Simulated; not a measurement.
System: fcc Ag. Method: HSE06 (plane waves, PAW).

Run with plane-wave cutoff 520 eV, 14×14×14 k mesh, Fermi–Dirac smearing of a width set by the program, no spin polarisation, scalar-relativistic PAW data made under PBE.

Computed at the level's own relaxed cell.

Problem. Give the computed elastic constant C11, Young modulus (of the polycrystal, Voigt–Reuss–Hill average), elastic constant C44 and elastic constant C12.

Solution. 
- elastic constant C11: 103 GPa
- Young modulus: 71.5 GPa
- elastic constant C44: 43.0 GPa
- elastic constant C12: 78.6 GPa

Measured, for comparison: elastic constant C11 131 GPa, elastic constant C44 51.1 GPa, elastic constant C12 97.3 GPa (0 K, low-temperature values given for 0 K; zero-point effects included; as tabulated in Li et al. (2021), arXiv:2102.01972). Computed (rounded) less measured: elastic constant C11 -21 %, elastic constant C44 -16 %, elastic constant C12 -19 %.

Note: hybrids on metals are sensitive to the k mesh.

Elastic constants are with the ions relaxed.

Static lattice: no zero-point or thermal effects.

Cost on a shared machine: roughly 60 core-minutes.
